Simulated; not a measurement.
# LiS+ (triplet): PBE, BLYP, r2SCAN, B97M-V, PBE0, B3LYP, wB97M-V, B2PLYP over vertical gaps between states, def2-QZVPP

Aim: run LiS+ (triplet) with these functionals over vertical gaps between states, and hold them against the top wave-function level at the same points.

The runs use an electronic-structure code, Gaussian basis; def2-QZVPP, all electrons in the functionals, frozen cores in the correlation of double hybrids and RPA.

To be run: PBE, BLYP, r2SCAN, B97M-V, PBE0, B3LYP, wB97M-V, B2PLYP, at charge 1, triplet; charge 1, singlet; charge 1, quintet.

2 further runs of the same task are left out: 2 set aside as unsound or not needed.

**1. What is computed**

The geometry is a PBE0/def2-TZVP stationary point (not a proven minimum).

2 atoms, charge 1, spin multiplicity 3.

Atoms are counted from 1 here; the program's logs count them from 0.

Bond lengths: S1–Li2 2.449 Å.

As a file:

```xyz
2

S     0.0000    0.0000    0.0000
Li    0.0000    0.0000    2.4489
```

No dispersion term is added; B97M-V, wB97M-V hold VV10 nonlocal correlation. B3LYP takes the VWN-RPA correlation.

The geometry shown and the zero of energy belong to the point charge 1, triplet. The yardstick, UCCSD(T), and other wave-function levels (R restricted, U unrestricted, valence and pair active spaces) come from earlier runs.

**2. PBE, charge 1, triplet**

in.yaml

```yaml
crystal:
  periodic: [false, false, false]
  atoms:
    - {symbol: S, position_ang: [0.000000, 0.000000, 0.000000]}
    - {symbol: Li, position_ang: [0.000000, 0.000000, 2.448900]}
basis:
  gaussian: {orbitals: "def2-QZVPP.json"}
total_charge: 1
magnetization: {spin_polarized: true, initial_magnetization: 2}
hamiltonian: {xc: {name: PBE}}
output: {orbitals: {seedname: orbitals}}
```

Command:

```
$ dft run in.yaml --threads 1 --pin off --events-out ev --progress --plain --max-ram 2393MiB
```

Standard output:

```text
Functional definition: PBE
  name "PBE"
  cite "Perdew, Burke & Ernzerhof, Phys. Rev. Lett. 77, 3865 (1996) doi:10.1103/PhysRevLett.77.3865"
  parent pbe
  parameter kappa = 0.804
  parameter beta = 0.06672455060314922
  exchange = pbe_x(kappa = kappa, mu = beta*pi^2/3)
  correlation = pbe_c(beta = beta)
491 factors; their error is unknown
mean field evaluation 1: about -11024.8118 eV, gradient 2.1e1 eV
mean field evaluation 2: about -11025.2628 eV, gradient 2.1e1 eV
mean field evaluation 4: about -11027.1736 eV, gradient 7.4e-1 eV
mean field evaluation 8: about -11027.1586 eV, gradient 2.9e-3 eV
mean field evaluation 16: about -11027.1586 eV, gradient 9.0e-6 eV
mean field evaluation 32: about -11026.5134 eV, gradient 8.5e-1 eV
mean field -11027.15858128 eV, -405.2406033856 hartree, gradient 9.0e-6 eV, S^2 2.004744; 5 other end points of the search recorded, 0 dependent functions left out
reference -11027.15861323 eV, -405.2406045596 hartree; 10, 8 occupied and 95, 97 virtual orbitals, 491 factors
Total energy: -11027.15861323 eV, -405.2406045596 hartree
```

It took 4.6 s on 1 thread of Arm Neoverse V1, shared host.

From the report: ⟨S²⟩ of the determinant 2.005 (pure triplet: 2.00).

**3. PBE, charge 1, singlet**

in.yaml: that of step 2 with these lines changed.

```diff
@@ -8,3 +8,3 @@
 total_charge: 1
-magnetization: {spin_polarized: true, initial_magnetization: 2}
+magnetization: {spin_polarized: true, initial_magnetization: 0}
 hamiltonian: {xc: {name: PBE}}
```

The command is unchanged.

Standard output, shortened:

```text
Functional definition: PBE
  name "PBE"
  cite "Perdew, Burke & Ernzerhof, Phys. Rev. Lett. 77, 3865 (1996) doi:10.1103/PhysRevLett.77.3865"
  parent pbe
[...]
491 factors; their error is unknown
[...]
mean field -11026.75869894 eV, -405.2259079806 hartree, gradient 3.7e-5 eV, S^2 1.009057; 13 other end points of the search recorded, 0 dependent functions left out
reference -11026.75873001 eV, -405.2259091223 hartree; 9, 9 occupied and 96, 96 virtual orbitals, 491 factors
Total energy: -11026.75873001 eV, -405.2259091223 hartree
```

Wall time 15 s (1 thread of Arm Neoverse V1, shared host).

From the report: ⟨S²⟩ of the determinant 1.009 (pure singlet: 0.00). The determinant is far from a pure spin state, so its energy mixes those of several spin states (harmless only where they are near-degenerate, as at dissociation).

From charge 1, triplet: +38.6 kJ/mol.

**4. PBE, charge 1, quintet**

in.yaml: that of step 3 with these lines changed.

```diff
@@ -8,3 +8,3 @@
 total_charge: 1
-magnetization: {spin_polarized: true, initial_magnetization: 0}
+magnetization: {spin_polarized: true, initial_magnetization: 4}
 hamiltonian: {xc: {name: PBE}}
```

Launched as before.

Standard output:

```text
Functional definition: PBE
  name "PBE"
  cite "Perdew, Burke & Ernzerhof, Phys. Rev. Lett. 77, 3865 (1996) doi:10.1103/PhysRevLett.77.3865"
  parent pbe
  parameter kappa = 0.804
  parameter beta = 0.06672455060314922
  exchange = pbe_x(kappa = kappa, mu = beta*pi^2/3)
  correlation = pbe_c(beta = beta)
491 factors; their error is unknown
mean field evaluation 1: about -11019.5234 eV, gradient 1.2e1 eV
mean field evaluation 2: about -11019.9097 eV, gradient 1.0e1 eV
mean field evaluation 4: about -11020.2825 eV, gradient 4.4e-1 eV
mean field evaluation 8: about -11020.2642 eV, gradient 2.7e-3 eV
mean field evaluation 16: about -11019.4725 eV, gradient 5.1e-2 eV
mean field evaluation 32: about -11019.4398 eV, gradient 1.9e0 eV
mean field -11020.26423970 eV, -404.9872410058 hartree, gradient 6.1e-5 eV, S^2 6.000298; 4 other end points of the search recorded, 0 dependent functions left out
reference -11020.26429084 eV, -404.9872428848 hartree; 11, 7 occupied and 94, 98 virtual orbitals, 491 factors
Total energy: -11020.26429084 eV, -404.9872428848 hartree
```

Wall time 5.5 s (1 thread of Arm Neoverse V1, shared host).

From the report: ⟨S²⟩ of the determinant 6.000 (pure quintet: 6.00).

From charge 1, triplet: +665.2 kJ/mol.

**5. BLYP, charge 1, triplet**

in.yaml: that of step 4 with these lines changed.

```diff
@@ -8,4 +8,3 @@
 total_charge: 1
-magnetization: {spin_polarized: true, initial_magnetization: 4}
-hamiltonian: {xc: {name: PBE}}
-output: {orbitals: {seedname: orbitals}}
+magnetization: {spin_polarized: true, initial_magnetization: 2}
+hamiltonian: {xc: {name: BLYP}}
```

The command is unchanged.

Standard output:

```text
Functional definition: BLYP
  name "BLYP"
  cite "Becke, Phys. Rev. A 38, 3098 (1988) doi:10.1103/PhysRevA.38.3098"
  cite "Lee, Yang & Parr, Phys. Rev. B 37, 785 (1988) doi:10.1103/PhysRevB.37.785"
  parameter beta = 0.0042
  parameter a = 0.04918
  parameter b = 0.132
  parameter c = 0.2533
  parameter d = 0.349
  exchange = b88_x(beta = beta)
  correlation = lyp_c(a = a, b = b, c = c, d = d)
491 factors; their error is unknown
mean field evaluation 1: about -11030.0697 eV, gradient 2.3e1 eV
mean field evaluation 2: about -11030.0879 eV, gradient 2.4e1 eV
mean field evaluation 4: about -11032.6510 eV, gradient 8.5e-1 eV
mean field evaluation 8: about -11032.6374 eV, gradient 2.8e-3 eV
mean field evaluation 16: about -11032.6374 eV, gradient 6.5e-6 eV
mean field evaluation 32: about -11031.9992 eV, gradient 8.2e-1 eV
mean field -11032.63740090 eV, -405.4419462929 hartree, gradient 6.5e-6 eV, S^2 2.003852; 5 other end points of the search recorded, 0 dependent functions left out
reference -11032.63764037 eV, -405.4419550931 hartree; 10, 8 occupied and 95, 97 virtual orbitals, 491 factors
Total energy: -11032.63764037 eV, -405.4419550931 hartree
```

Wall time 4.9 s (1 thread of Arm Neoverse V1, shared host).

From the report: ⟨S²⟩ of the determinant 2.004 (pure triplet: 2.00).

**6. BLYP, charge 1, singlet**

in.yaml: that of step 5 with these lines changed.

```diff
@@ -8,3 +8,3 @@
 total_charge: 1
-magnetization: {spin_polarized: true, initial_magnetization: 2}
+magnetization: {spin_polarized: true, initial_magnetization: 0}
 hamiltonian: {xc: {name: BLYP}}
```

Launched as before.

Standard output, shortened:

```text
Functional definition: BLYP
  name "BLYP"
  cite "Becke, Phys. Rev. A 38, 3098 (1988) doi:10.1103/PhysRevA.38.3098"
  cite "Lee, Yang & Parr, Phys. Rev. B 37, 785 (1988) doi:10.1103/PhysRevB.37.785"
[...]
491 factors; their error is unknown
[...]
mean field -11032.30284950 eV, -405.4296517558 hartree, gradient 1.2e-5 eV, S^2 1.007290; 12 other end points of the search recorded, 0 dependent functions left out
reference -11032.30308878 eV, -405.4296605489 hartree; 9, 9 occupied and 96, 96 virtual orbitals, 491 factors
Total energy: -11032.30308878 eV, -405.4296605489 hartree
```

It took 14 s on 1 thread of Arm Neoverse V1, shared host.

From the report: ⟨S²⟩ of the determinant 1.007 (pure singlet: 0.00). The determinant is far from a pure spin state, so its energy mixes those of several spin states (harmless only where they are near-degenerate, as at dissociation).

From charge 1, triplet: +32.3 kJ/mol.

**7. BLYP, charge 1, quintet**

in.yaml: that of step 6 with these lines changed.

```diff
@@ -8,3 +8,3 @@
 total_charge: 1
-magnetization: {spin_polarized: true, initial_magnetization: 0}
+magnetization: {spin_polarized: true, initial_magnetization: 4}
 hamiltonian: {xc: {name: BLYP}}
```

The command is unchanged.

Standard output:

```text
Functional definition: BLYP
  name "BLYP"
  cite "Becke, Phys. Rev. A 38, 3098 (1988) doi:10.1103/PhysRevA.38.3098"
  cite "Lee, Yang & Parr, Phys. Rev. B 37, 785 (1988) doi:10.1103/PhysRevB.37.785"
  parameter beta = 0.0042
  parameter a = 0.04918
  parameter b = 0.132
  parameter c = 0.2533
  parameter d = 0.349
  exchange = b88_x(beta = beta)
  correlation = lyp_c(a = a, b = b, c = c, d = d)
491 factors; their error is unknown
mean field evaluation 1: about -11024.8524 eV, gradient 1.3e1 eV
mean field evaluation 2: about -11025.2195 eV, gradient 1.1e1 eV
mean field evaluation 4: about -11025.6460 eV, gradient 4.3e-1 eV
mean field evaluation 8: about -11025.6281 eV, gradient 2.8e-3 eV
mean field evaluation 16: about -11024.7930 eV, gradient 1.9e0 eV
mean field evaluation 32: about -11024.8087 eV, gradient 8.4e-1 eV
mean field -11025.62813626 eV, -405.1843605683 hartree, gradient 1.3e-5 eV, S^2 6.000478; 4 other end points of the search recorded, 0 dependent functions left out
reference -11025.62841966 eV, -405.1843709833 hartree; 11, 7 occupied and 94, 98 virtual orbitals, 491 factors
Total energy: -11025.62841966 eV, -405.1843709833 hartree
```

It took 7 s on 1 thread of Arm Neoverse V1, shared host.

From the report: ⟨S²⟩ of the determinant 6.000 (pure quintet: 6.00).

From charge 1, triplet: +676.3 kJ/mol.

**8. r2SCAN, charge 1, triplet**

in.yaml: that of step 7 with these lines changed.

```diff
@@ -8,3 +8,3 @@
 total_charge: 1
-magnetization: {spin_polarized: true, initial_magnetization: 4}
-hamiltonian: {xc: {name: BLYP}}
+magnetization: {spin_polarized: true, initial_magnetization: 2}
+hamiltonian: {xc: {name: r2SCAN}}
```

Launched as before.

Standard output:

```text
Functional definition: r2SCAN
  name "r2SCAN"
  cite "Furness, Kaplan, Ning, Perdew & Sun, J. Phys. Chem. Lett. 11, 8208 (2020) doi:10.1021/acs.jpclett.0c02405"
  cite "Furness, Kaplan, Ning, Perdew & Sun, J. Phys. Chem. Lett. 11, 9248 (2020) doi:10.1021/acs.jpclett.0c03077"
  parent r2scan
  parameter k0 = 0.174
  parameter k1 = 0.065
  parameter a1 = 4.9479
  exchange = r2scan_x(k0 = k0, k1 = k1, a1 = a1)
  correlation = r2scan_c
491 factors; their error is unknown
mean field evaluation 1: about -11029.8177 eV, gradient 2.0e1 eV
mean field evaluation 2: about -11030.9422 eV, gradient 1.5e1 eV
mean field evaluation 4: about -11031.7028 eV, gradient 3.8e-1 eV
mean field evaluation 8: about -11031.6836 eV, gradient 1.5e-1 eV
mean field evaluation 16: about -11031.6836 eV, gradient 8.2e-5 eV
mean field evaluation 32: about -11031.0463 eV, gradient 1.3e0 eV
mean field -11031.68359994 eV, -405.4068947540 hartree, gradient 1.1e-5 eV, S^2 2.008688; 4 other end points of the search recorded, 0 dependent functions left out
reference -11031.68361123 eV, -405.4068951692 hartree; 10, 8 occupied and 95, 97 virtual orbitals, 491 factors
Total energy: -11031.68361123 eV, -405.4068951692 hartree
```

Wall time 9.5 s (1 thread of Arm Neoverse V1, shared host).

From the report: ⟨S²⟩ of the determinant 2.009 (pure triplet: 2.00).

**9. r2SCAN, charge 1, singlet**

in.yaml: that of step 8 with these lines changed.

```diff
@@ -8,3 +8,3 @@
 total_charge: 1
-magnetization: {spin_polarized: true, initial_magnetization: 2}
+magnetization: {spin_polarized: true, initial_magnetization: 0}
 hamiltonian: {xc: {name: r2SCAN}}
```

Same command.

Standard output, shortened:

```text
Functional definition: r2SCAN
  name "r2SCAN"
  cite "Furness, Kaplan, Ning, Perdew & Sun, J. Phys. Chem. Lett. 11, 8208 (2020) doi:10.1021/acs.jpclett.0c02405"
  cite "Furness, Kaplan, Ning, Perdew & Sun, J. Phys. Chem. Lett. 11, 9248 (2020) doi:10.1021/acs.jpclett.0c03077"
  parent r2scan
[...]
491 factors; their error is unknown
[...]
mean field -11031.33408558 eV, -405.3940503381 hartree, gradient 6.6e-6 eV, S^2 1.018763; 9 other end points of the search recorded, 0 dependent functions left out
reference -11031.33409673 eV, -405.3940507480 hartree; 9, 9 occupied and 96, 96 virtual orbitals, 491 factors
Total energy: -11031.33409673 eV, -405.3940507480 hartree
```

Wall time 23 s (1 thread of Arm Neoverse V1, shared host).

From the report: ⟨S²⟩ of the determinant 1.019 (pure singlet: 0.00). The determinant is far from a pure spin state, so its energy mixes those of several spin states (harmless only where they are near-degenerate, as at dissociation).

From charge 1, triplet: +33.7 kJ/mol.

**10. r2SCAN, charge 1, quintet**

in.yaml: that of step 9 with these lines changed.

```diff
@@ -8,3 +8,3 @@
 total_charge: 1
-magnetization: {spin_polarized: true, initial_magnetization: 0}
+magnetization: {spin_polarized: true, initial_magnetization: 4}
 hamiltonian: {xc: {name: r2SCAN}}
```

The command is unchanged.

Standard output:

```text
Functional definition: r2SCAN
  name "r2SCAN"
  cite "Furness, Kaplan, Ning, Perdew & Sun, J. Phys. Chem. Lett. 11, 8208 (2020) doi:10.1021/acs.jpclett.0c02405"
  cite "Furness, Kaplan, Ning, Perdew & Sun, J. Phys. Chem. Lett. 11, 9248 (2020) doi:10.1021/acs.jpclett.0c03077"
  parent r2scan
  parameter k0 = 0.174
  parameter k1 = 0.065
  parameter a1 = 4.9479
  exchange = r2scan_x(k0 = k0, k1 = k1, a1 = a1)
  correlation = r2scan_c
491 factors; their error is unknown
mean field evaluation 1: about -11024.1440 eV, gradient 1.1e1 eV
mean field evaluation 2: about -11024.4603 eV, gradient 7.6e0 eV
mean field evaluation 4: about -11024.6356 eV, gradient 3.8e-1 eV
mean field evaluation 8: about -11024.6123 eV, gradient 5.5e-3 eV
mean field evaluation 16: about -11024.6123 eV, gradient 1.3e-5 eV
mean field evaluation 32: about -11023.8186 eV, gradient 2.2e0 eV
mean field -11024.61228565 eV, -405.1470287470 hartree, gradient 1.2e-5 eV, S^2 6.000505; 4 other end points of the search recorded, 0 dependent functions left out
reference -11024.61230732 eV, -405.1470295436 hartree; 11, 7 occupied and 94, 98 virtual orbitals, 491 factors
Total energy: -11024.61230732 eV, -405.1470295436 hartree
```

Run time: 11 s. Hardware: 1 thread of Arm Neoverse V1, shared host.

From the report: ⟨S²⟩ of the determinant 6.001 (pure quintet: 6.00).

From charge 1, triplet: +682.3 kJ/mol.

**11. B97M-V, charge 1, triplet**

in.yaml: that of step 10 with these lines changed.

```diff
@@ -8,3 +8,3 @@
 total_charge: 1
-magnetization: {spin_polarized: true, initial_magnetization: 4}
-hamiltonian: {xc: {name: r2SCAN}}
+magnetization: {spin_polarized: true, initial_magnetization: 2}
+hamiltonian: {xc: {name: B97M-V}}
```

Same command.

Standard output, shortened:

```text
Functional definition: B97M-V
  name "B97M-V"
  cite "Mardirossian & Head-Gordon, J. Chem. Phys. 142, 074111 (2015) doi:10.1063/1.4907719"
  cite "Becke, J. Chem. Phys. 107, 8554 (1997) doi:10.1063/1.475007"
  cite "Vydrov & Van Voorhis, J. Chem. Phys. 133, 244103 (2010) doi:10.1063/1.3521275"
  # Of w^i u^j: cxij and so on, Table III.
[...]
  gx(w, u) = cx00 + cx01*u + cx02*u^2 + (cx10 + cx11*u)*w
  gss(w, u) = css00 + css02*u^2 + css10*w + (css32*w^3 + css42*w^4)*u^2
  gos(w, u) = cos00 + cos01*u + cos03*u^3 + cos10*w + cos32*w^3*u^2
[...]
      + integral(e_c_pw_mod_opposite_spin*gos(b97_w_opposite, b97_u_opposite)) + vv10(b, c)
491 factors; their error is unknown
[...]
mean field -11030.34779626 eV, -405.3578048742 hartree, gradient 5.0e-6 eV, S^2 2.006843; 4 other end points of the search recorded, 0 dependent functions left out
reference -11030.34784062 eV, -405.3578065044 hartree; 10, 8 occupied and 95, 97 virtual orbitals, 491 factors
Total energy: -11030.34784062 eV, -405.3578065044 hartree
```

It took 12 s on 1 thread of Arm Neoverse V1, shared host.

From the report: ⟨S²⟩ of the determinant 2.007 (pure triplet: 2.00).

**12. B97M-V, charge 1, singlet**

in.yaml: that of step 11 with these lines changed.

```diff
@@ -8,3 +8,3 @@
 total_charge: 1
-magnetization: {spin_polarized: true, initial_magnetization: 2}
+magnetization: {spin_polarized: true, initial_magnetization: 0}
 hamiltonian: {xc: {name: B97M-V}}
```

The command is unchanged.

Standard output, shortened:

```text
Functional definition: B97M-V
  name "B97M-V"
  cite "Mardirossian & Head-Gordon, J. Chem. Phys. 142, 074111 (2015) doi:10.1063/1.4907719"
  cite "Becke, J. Chem. Phys. 107, 8554 (1997) doi:10.1063/1.475007"
  cite "Vydrov & Van Voorhis, J. Chem. Phys. 133, 244103 (2010) doi:10.1063/1.3521275"
  # Of w^i u^j: cxij and so on, Table III.
[...]
  gx(w, u) = cx00 + cx01*u + cx02*u^2 + (cx10 + cx11*u)*w
  gss(w, u) = css00 + css02*u^2 + css10*w + (css32*w^3 + css42*w^4)*u^2
  gos(w, u) = cos00 + cos01*u + cos03*u^3 + cos10*w + cos32*w^3*u^2
[...]
      + integral(e_c_pw_mod_opposite_spin*gos(b97_w_opposite, b97_u_opposite)) + vv10(b, c)
491 factors; their error is unknown
[...]
mean field -11029.86541475 eV, -405.3400776809 hartree, gradient 3.6e-5 eV, S^2 1.009756; 9 other end points of the search recorded, 0 dependent functions left out
reference -11029.86545806 eV, -405.3400792724 hartree; 9, 9 occupied and 96, 96 virtual orbitals, 491 factors
Total energy: -11029.86545806 eV, -405.3400792724 hartree
```

Wall time 36 s (1 thread of Arm Neoverse V1, shared host); peak memory 0.27 GiB.

From the report: ⟨S²⟩ of the determinant 1.010 (pure singlet: 0.00). The determinant is far from a pure spin state, so its energy mixes those of several spin states (harmless only where they are near-degenerate, as at dissociation).

From charge 1, triplet: +46.5 kJ/mol.

**13. B97M-V, charge 1, quintet**

in.yaml: that of step 12 with these lines changed.

```diff
@@ -8,3 +8,3 @@
 total_charge: 1
-magnetization: {spin_polarized: true, initial_magnetization: 0}
+magnetization: {spin_polarized: true, initial_magnetization: 4}
 hamiltonian: {xc: {name: B97M-V}}
```

The command is unchanged.

Standard output, shortened:

```text
Functional definition: B97M-V
  name "B97M-V"
  cite "Mardirossian & Head-Gordon, J. Chem. Phys. 142, 074111 (2015) doi:10.1063/1.4907719"
  cite "Becke, J. Chem. Phys. 107, 8554 (1997) doi:10.1063/1.475007"
  cite "Vydrov & Van Voorhis, J. Chem. Phys. 133, 244103 (2010) doi:10.1063/1.3521275"
  # Of w^i u^j: cxij and so on, Table III.
[...]
  gx(w, u) = cx00 + cx01*u + cx02*u^2 + (cx10 + cx11*u)*w
  gss(w, u) = css00 + css02*u^2 + css10*w + (css32*w^3 + css42*w^4)*u^2
  gos(w, u) = cos00 + cos01*u + cos03*u^3 + cos10*w + cos32*w^3*u^2
[...]
      + integral(e_c_pw_mod_opposite_spin*gos(b97_w_opposite, b97_u_opposite)) + vv10(b, c)
491 factors; their error is unknown
[...]
mean field -11023.18414533 eV, -405.0945455583 hartree, gradient 6.5e-5 eV, S^2 6.001265; 4 other end points of the search recorded, 0 dependent functions left out
reference -11023.18421928 eV, -405.0945482759 hartree; 11, 7 occupied and 94, 98 virtual orbitals, 491 factors
Total energy: -11023.18421928 eV, -405.0945482759 hartree
```

Wall time 22 s (1 thread of Arm Neoverse V1, shared host); peak memory 0.25 GiB.

From the report: ⟨S²⟩ of the determinant 6.001 (pure quintet: 6.00).

From charge 1, triplet: +691.2 kJ/mol.

**14. PBE0, charge 1, triplet**

in.yaml: that of step 13 with these lines changed.

```diff
@@ -8,3 +8,4 @@
 total_charge: 1
-magnetization: {spin_polarized: true, initial_magnetization: 4}
-hamiltonian: {xc: {name: B97M-V}}
+magnetization: {spin_polarized: true, initial_magnetization: 2}
+hamiltonian: {xc: {name: PBE0}}
+output: {orbitals: {seedname: orbitals}}
```

The command is unchanged.

Standard output:

```text
Functional definition: PBE0
  name "PBE0"
  cite "Adamo & Barone, J. Chem. Phys. 110, 6158 (1999) doi:10.1063/1.478522"
  cite "Perdew, Burke & Ernzerhof, Phys. Rev. Lett. 77, 3865 (1996) doi:10.1103/PhysRevLett.77.3865"
  parent pbe
  parameter a = 0.25
  parameter kappa = 0.804
  parameter beta = 0.06672455060314922
  exchange = (1 - a)*pbe_x(kappa = kappa, mu = beta*pi^2/3) + a*exact_x
  correlation = pbe_c(beta = beta)
539 factors; their error is unknown
mean field evaluation 1: about -11026.6270 eV, gradient 1.8e1 eV
mean field evaluation 2: about -11027.7235 eV, gradient 1.3e1 eV
mean field evaluation 4: about -11028.2307 eV, gradient 2.2e-1 eV
mean field evaluation 8: about -11028.2303 eV, gradient 3.4e-3 eV
mean field evaluation 16: about -11028.2174 eV, gradient 1.6e0 eV
mean field -11028.23028236 eV, -405.2799876738 hartree, gradient 1.2e-5 eV, S^2 2.006077; 1 other end points of the search recorded, 0 dependent functions left out
reference -11028.23030556 eV, -405.2799885262 hartree; 10, 8 occupied and 95, 97 virtual orbitals, 539 factors
Total energy: -11028.23030556 eV, -405.2799885262 hartree
```

Run time: 2.2 s. Hardware: 1 thread of Arm Neoverse V1, shared host.

From the report: ⟨S²⟩ of the determinant 2.006 (pure triplet: 2.00).

(Continued in part 2 of 2.)
